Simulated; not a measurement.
# SiPH₃ (triplet): one geometry, many settings at a displaced geometry (v1)

Aim: run SiPH₃ (triplet) at one geometry under a spread of methods and options, and see what each costs and gives.

Computed with an electronic-structure code, Gaussian basis. Level: the settings change from run to run.

30 further runs of the same task are left out: 2 for a known fault of the program, 11 that didn't finish, 17 set aside as unsound or not needed. Runs told in other sessions of the task aren't counted.

**1. The system**

The geometry is a PBE0/def2-TZVP stationary point (not a proven minimum) with its atoms shifted at random (size 0.040 Å).

5 atoms, charge 0, spin multiplicity 3.

Atoms are counted from 1 here; the program's logs count them from 0.

Bond lengths: Si1–P2 2.244 Å, Si1–H3 1.514 Å, Si1–H4 1.499 Å, Si1–H5 1.587 Å. Angles: P2–Si1–H3 108.3°, P2–Si1–H4 112.4°, P2–Si1–H5 112.2°, H3–Si1–H4 111.5°, H3–Si1–H5 105.8°, H4–Si1–H5 106.4°.

**2. CCSD(T) on ROHF/def2-SVP**

in.yaml reads:

```yaml
crystal:
  periodic: [false, false, false]
  atoms:
    - {symbol: Si, position_ang: [-1.092877, -0.000320, 0.010391]}
    - {symbol: P, position_ang: [1.151290, 0.000037, -0.005558]}
    - {symbol: H, position_ang: [-1.569843, 1.436214, -0.039954]}
    - {symbol: H, position_ang: [-1.654625, -0.724309, 1.196354]}
    - {symbol: H, position_ang: [-1.702208, -0.704141, -1.275119]}
basis:
  gaussian: {orbitals: def2-SVP}
magnetization: {spin_polarized: false, initial_magnetization: 2}
hamiltonian: {pseudopotentials: {relativity: scalar}}
correlation: {method: ccsd_t, electrons: outside_noble_gas}
output: {forces: true}
```

Started as:

```sh
$ dft run in.yaml --threads 1 --pin off --events-out ev --progress --plain --max-ram 2393MiB
```

Output:

```text
Functional definition: HF
  name "HF"
  cite "Fock, Z. Phys. 61, 126 (1930) doi:10.1007/BF01340294"
  parent pbe
  exchange = exact_x
  correlation = 0
482 factors; integrals over basis functions are off by at most 1.1e-3 eV
mean field evaluation 1: about -17209.0786 eV, gradient 1.0e1 eV
mean field evaluation 2: about -17209.0794 eV, gradient 1.0e1 eV
mean field evaluation 4: about -17210.0132 eV, gradient 5.8e-1 eV
mean field evaluation 8: about -17210.0156 eV, gradient 1.3e-4 eV
mean field evaluation 16: about -17207.2984 eV, gradient 3.0e0 eV
mean field evaluation 32: about -17207.3698 eV, gradient 5.0e-3 eV
mean field -17210.01561619 eV, -632.4564085274 hartree, gradient 2.1e-6 eV, S^2 2.000000; 1 other end points of the search recorded, 0 dependent functions left out
mean field evaluation 64: about -17209.1497 eV, gradient 8.3e0 eV
determinant -17210.01561619 eV, -632.4564085274 hartree, with singles and doubles -17216.12215114 eV, -632.6808195478 hartree
determinant -17207.36982757 eV, -632.3591775890 hartree, with singles and doubles -17213.49524448 eV, -632.5842825085 hartree
10 core orbitals not correlated: weight in the atoms' cores, before any rotation towards them, 1.000 or more for the frozen orbitals, at most 0.000 for the correlated occupied ones
reference -17210.01561619 eV, -632.4564085274 hartree; 7, 5 occupied and 34, 36 virtual orbitals, 482 factors
second order -4.89768779 eV of doubles, -0.08749874 eV of singles
cycle   1  -6.10658125 eV  change   -4.6e-5 eV  update   3.5e-4
cycle   2  -6.10663851 eV  change   -5.7e-5 eV  update   2.3e-4
cycle   3  -6.10661635 eV  change    2.2e-5 eV  update   7.0e-5
cycle   4  -6.10661350 eV  change    2.9e-6 eV  update   3.1e-5
cycle   5  -6.10664222 eV  change   -2.9e-5 eV  update   7.7e-6
cycle   6  -6.10665128 eV  change   -9.1e-6 eV  update   3.9e-6
cycle   7  -6.10664913 eV  change    2.2e-6 eV  update   2.4e-6
cycle   8  -6.10664704 eV  change    2.1e-6 eV  update   1.1e-6
perturbative correction -0.15308879 eV, -0.0056259092 hartree
the calculation of the forces begins
Total energy: -17216.27535202 eV, -632.6864495761 hartree
Relativity: scalar
Atom 0 at    -1.092877    -0.000320     0.010391 Å, force    -1.156625    -0.274489    -1.169341 eV/Å
Atom 1 at     1.151290     0.000037    -0.005558 Å, force     0.327608    -0.067312    -0.001917 eV/Å
Atom 2 at    -1.569843     1.436214    -0.039954 Å, force     0.081469    -0.467402     0.152877 eV/Å
Atom 3 at    -1.654625    -0.724309     1.196354 Å, force     0.107870     0.210811    -0.125200 eV/Å
Atom 4 at    -1.702208    -0.704141    -1.275119 Å, force     0.639677     0.598392     1.143581 eV/Å
Dipole moment:    -0.051245     0.001571     0.039096 e Å
```

Wall time 5.5 s (1 thread of Arm Neoverse V1, shared host).

From the report: correlation -6.2597 eV; T1 0.018; largest double amplitude 0.04.

**3. NEVPT2(10,6)/cc-pVDZ**

in.yaml, as its differences from that of step 2:

```diff
@@ -9,6 +9,4 @@
 basis:
-  gaussian: {orbitals: def2-SVP}
+  gaussian: {orbitals: cc-pVDZ}
 magnetization: {spin_polarized: false, initial_magnetization: 2}
-hamiltonian: {pseudopotentials: {relativity: scalar}}
-correlation: {method: ccsd_t, electrons: outside_noble_gas}
-output: {forces: true}
+correlation: {method: sc_nevpt2, electrons: valence, active_space: {window: {electrons: 10, orbitals: 6}, states: [{multiplicity: 3, weights: [1, 0.5]}]}}
```

The command is unchanged.

Output:

```text
Functional definition: HF
  name "HF"
  cite "Fock, Z. Phys. 61, 126 (1930) doi:10.1007/BF01340294"
  parent pbe
  exchange = exact_x
  correlation = 0
970 factors; integrals over basis functions are off by at most 2.2e-7 eV
mean field evaluation 1: about -17179.7523 eV, gradient 1.0e1 eV
mean field evaluation 2: about -17179.7544 eV, gradient 1.0e1 eV
mean field evaluation 4: about -17180.7305 eV, gradient 5.6e-1 eV
mean field evaluation 8: about -17180.7322 eV, gradient 1.6e-4 eV
mean field -17180.73223233 eV, -631.3802640196 hartree, gradient 2.8e-6 eV, S^2 2.000000; 0 other end points of the search recorded, 0 dependent functions left out
reference -17180.73223233 eV, -631.3802640196 hartree; 17, 15 occupied and 34, 36 virtual orbitals, 970 factors
state -17180.71222494 eV, -631.3795287617 hartree
state -17178.06284233 eV, -631.2821657466 hartree
state -17180.71222494 eV, -631.3795287617 hartree; corrected -17185.33700986 eV, -631.5494864727 hartree
state -17178.06284233 eV, -631.2821657466 hartree; corrected -17182.78553028 eV, -631.4557213276 hartree
WARN: 3 active orbitals are nearly empty or full. The corrections depend on them more than the energy does, and are more stable in an active space without them
Total energy: -17184.48651667 eV, -631.5182314243 hartree
```

It took 2.2 s on 1 thread of Arm Neoverse V1, shared host.

From the report: 36 determinants; active occupations (of the averaged states) 2.00, 2.00, 2.00, 1.67, 1.33, 1.00. The report marks this result as in doubt.

**4. CCSDT(Q)/B on ROHF/6-31G**

in.yaml, as its differences from that of step 3:

```diff
@@ -9,4 +9,4 @@
 basis:
-  gaussian: {orbitals: cc-pVDZ}
+  gaussian: {orbitals: 6-31G}
 magnetization: {spin_polarized: false, initial_magnetization: 2}
-correlation: {method: sc_nevpt2, electrons: valence, active_space: {window: {electrons: 10, orbitals: 6}, states: [{multiplicity: 3, weights: [1, 0.5]}]}}
+correlation: {method: ccsdt_q_b, electrons: outside_noble_gas}
```

Same command.

Output:

```text
Functional definition: HF
  name "HF"
  cite "Fock, Z. Phys. 61, 126 (1930) doi:10.1007/BF01340294"
  parent pbe
  exchange = exact_x
  correlation = 0
682 factors; integrals over basis functions are off by at most 5.7e-8 eV
mean field evaluation 1: about -17177.2578 eV, gradient 8.3e0 eV
mean field evaluation 2: about -17177.2624 eV, gradient 8.3e0 eV
mean field evaluation 4: about -17177.9932 eV, gradient 5.3e-1 eV
mean field evaluation 8: about -17177.9954 eV, gradient 2.5e-4 eV
mean field evaluation 16: about -17175.3543 eV, gradient 2.7e0 eV
mean field evaluation 32: about -17175.4345 eV, gradient 7.8e-3 eV
mean field -17177.99542571 eV, -631.2796882313 hartree, gradient 2.2e-6 eV, S^2 2.000000; 1 other end points of the search recorded, 0 dependent functions left out
determinant -17177.99542571 eV, -631.2796882313 hartree, with singles and doubles -17181.03259228 eV, -631.3913020440 hartree
determinant -17175.43482980 eV, -631.1855880672 hartree, with singles and doubles -17178.46659041 eV, -631.2970032145 hartree
10 core orbitals not correlated: weight in the atoms' cores, before any rotation towards them, 1.000 or more for the frozen orbitals, at most 0.000 for the correlated occupied ones
reference -17177.99542571 eV, -631.2796882313 hartree; 7, 5 occupied and 15, 17 virtual orbitals, 682 factors
second order -2.22334996 eV of doubles, -0.03913225 eV of singles
cycle   1  -2.77636984 eV  change   -5.1e-1 eV  update   6.7e-2
cycle   2  -3.06548691 eV  change   -2.9e-1 eV  update   2.9e-2
cycle   3  -3.09491709 eV  change   -2.9e-2 eV  update   9.5e-3
cycle   4  -3.09991880 eV  change   -5.0e-3 eV  update   4.6e-3
cycle   5  -3.09968802 eV  change    2.3e-4 eV  update   2.0e-3
cycle   6  -3.09940866 eV  change    2.8e-4 eV  update   8.6e-4
cycle   7  -3.09964496 eV  change   -2.4e-4 eV  update   3.9e-4
cycle   8  -3.09982453 eV  change   -1.8e-4 eV  update   1.5e-4
cycle   9  -3.09980580 eV  change    1.9e-5 eV  update   7.1e-5
cycle  10  -3.09978694 eV  change    1.9e-5 eV  update   2.6e-5
cycle  11  -3.09979340 eV  change   -6.5e-6 eV  update   1.3e-5
cycle  12  -3.09979460 eV  change   -1.2e-6 eV  update   5.4e-6
cycle  13  -3.09979644 eV  change   -1.8e-6 eV  update   2.5e-6
cycle  14  -3.09979477 eV  change    1.7e-6 eV  update   1.1e-6
cycle  15  -3.09979384 eV  change    9.3e-7 eV  update   5.4e-7
perturbative correction -0.00198133 eV, -0.0000728125 hartree
Total energy: -17181.09720088 eV, -631.3936763663 hartree
```

Wall time 5 s (1 thread of Arm Neoverse V1, shared host).

From the report: correlation -3.1018 eV; T1 0.017; largest double amplitude 0.06.

**5. MP2 on UHF/cc-pVDZ**

in.yaml, as its differences from that of step 4:

```diff
@@ -9,4 +9,4 @@
 basis:
-  gaussian: {orbitals: 6-31G}
-magnetization: {spin_polarized: false, initial_magnetization: 2}
-correlation: {method: ccsdt_q_b, electrons: outside_noble_gas}
+  gaussian: {orbitals: cc-pVDZ}
+magnetization: {spin_polarized: true, initial_magnetization: 2}
+correlation: {method: mp2, electrons: valence}
```

Launched as before.

Output:

```text
Functional definition: HF
  name "HF"
  cite "Fock, Z. Phys. 61, 126 (1930) doi:10.1007/BF01340294"
  parent pbe
  exchange = exact_x
  correlation = 0
503 factors; integrals over basis functions are off by at most 1.0e-3 eV
mean field evaluation 1: about -17179.8267 eV, gradient 8.2e0 eV
mean field evaluation 2: about -17179.8294 eV, gradient 8.2e0 eV
mean field evaluation 4: about -17180.8789 eV, gradient 6.8e-1 eV
mean field evaluation 8: about -17180.8871 eV, gradient 2.1e-3 eV
mean field -17180.88711064 eV, -631.3859556924 hartree, gradient 3.3e-6 eV, S^2 2.018532; 0 other end points of the search recorded, 0 dependent functions left out
10 core orbitals not correlated: weight in the atoms' cores, before any rotation towards them, 1.000 or more for the frozen orbitals, at most 0.000 for the correlated occupied ones
reference -17180.88711064 eV, -631.3859556924 hartree; 7, 5 occupied and 34, 36 virtual orbitals, 503 factors
second order -4.88442822 eV of doubles, -0.00000000 eV of singles
Total energy: -17185.77153886 eV, -631.5654551187 hartree
```

Wall time 0.51 s (1 thread of Arm Neoverse V1, shared host).

From the report: ⟨S²⟩ of the determinant 2.019 (pure triplet: 2.00).

**6. NEVPT2(2,3)/cc-pVDZ**

in.yaml, as its differences from that of step 5:

```diff
@@ -10,3 +10,4 @@
   gaussian: {orbitals: cc-pVDZ}
-magnetization: {spin_polarized: true, initial_magnetization: 2}
-correlation: {method: mp2, electrons: valence}
+magnetization: {spin_polarized: false, initial_magnetization: 2}
+correlation: {method: sc_nevpt2, electrons: outside_noble_gas, active_space: {window: {electrons: 2, orbitals: 3}, states: [{multiplicity: 3, weights: [1, 0.5, 1]}], root: 0}}
+output: {forces: true}
```

The command is unchanged.

Output:

```text
Functional definition: HF
  name "HF"
  cite "Fock, Z. Phys. 61, 126 (1930) doi:10.1007/BF01340294"
  parent pbe
  exchange = exact_x
  correlation = 0
970 factors; integrals over basis functions are off by at most 2.2e-7 eV
mean field evaluation 1: about -17179.7523 eV, gradient 1.0e1 eV
mean field evaluation 2: about -17179.7544 eV, gradient 1.0e1 eV
mean field evaluation 4: about -17180.7305 eV, gradient 5.6e-1 eV
mean field evaluation 8: about -17180.7322 eV, gradient 1.6e-4 eV
mean field -17180.73223233 eV, -631.3802640196 hartree, gradient 2.8e-6 eV, S^2 2.000000; 0 other end points of the search recorded, 0 dependent functions left out
reference -17180.73223233 eV, -631.3802640196 hartree; 17, 15 occupied and 34, 36 virtual orbitals, 970 factors
state -17180.59617517 eV, -631.3752640111 hartree
state -17173.67920184 eV, -631.1210699298 hartree
state -17173.65562786 eV, -631.1202036022 hartree
state -17180.59617517 eV, -631.3752640111 hartree; corrected -17185.93198407 eV, -631.5713513715 hartree
state -17173.67920184 eV, -631.1210699298 hartree; corrected -17179.12346407 eV, -631.3211428766 hartree
state -17173.65562786 eV, -631.1202036022 hartree; corrected -17179.09791058 eV, -631.3202038029 hartree
an earlier search ended where averaged states of different weights were degenerate, so these states were given the mean of their weights and the orbitals were optimised with it; in the result, neighbours among these states lie up to 2.4e-2 eV apart
the calculation of the forces begins
Total energy: -17185.93198407 eV, -631.5713513715 hartree
Atom 0 at    -1.092877    -0.000320     0.010391 Å, force    -1.260467    -0.279391    -1.213424 eV/Å
Atom 1 at     1.151290     0.000037    -0.005558 Å, force     0.397990    -0.074156    -0.004081 eV/Å
Atom 2 at    -1.569843     1.436214    -0.039954 Å, force     0.084186    -0.420950     0.153817 eV/Å
Atom 3 at    -1.654625    -0.724309     1.196354 Å, force     0.112061     0.180878    -0.072959 eV/Å
Atom 4 at    -1.702208    -0.704141    -1.275119 Å, force     0.666231     0.593619     1.136647 eV/Å
Dipole moment:    -0.067018     0.001057     0.037969 e Å
```

Run time: 7 s. Hardware: 1 thread of Arm Neoverse V1, shared host.

From the report: 9 determinants; active occupations (of the averaged states) 0.70, 0.70, 0.60.

**7. All runs side by side**

Where basis and cores are those of an earlier UCCSDT(Q)/cc-pVDZ run (-17187.1384 eV), and the records show the same count of frozen orbitals and kind of state, the miss against it is given; a blank cell means that this couldn't be shown. † marks a result that the program doubts.

```csv
level,correlated,functions,energy (eV),from UCCSDT(Q) (meV),time
CCSD(T) on ROHF/def2-SVP (relativity set),outside noble gas,51,-17216.2754,,5.5 s
"NEVPT2(10,6)/cc-pVDZ (mean of several states) †",valence,51,-17184.4865,,2.2 s
CCSDT(Q)/B on ROHF/6-31G,outside noble gas,32,-17181.0972,,5 s
MP2 on UHF/cc-pVDZ,valence,51,-17185.7715,1366.9,0.51 s
"NEVPT2(2,3)/cc-pVDZ (lowest root of an average)",outside noble gas,51,-17185.9320,,7 s
```

**8. What came out**

| quantity | value |
| --- | --- |
| runs | 5 |
| quickest | MP2 on UHF/cc-pVDZ, 0.51 s |
| slowest | NEVPT2(2,3)/cc-pVDZ (lowest root of an average), 7 s |

Total energies in different bases, with other cores or another treatment of relativity can't be set against each other. NEVPT2(2,3)/cc-pVDZ (lowest root of an average) took 14 times as long as MP2 on UHF/cc-pVDZ; the jobs differ in more than the method.
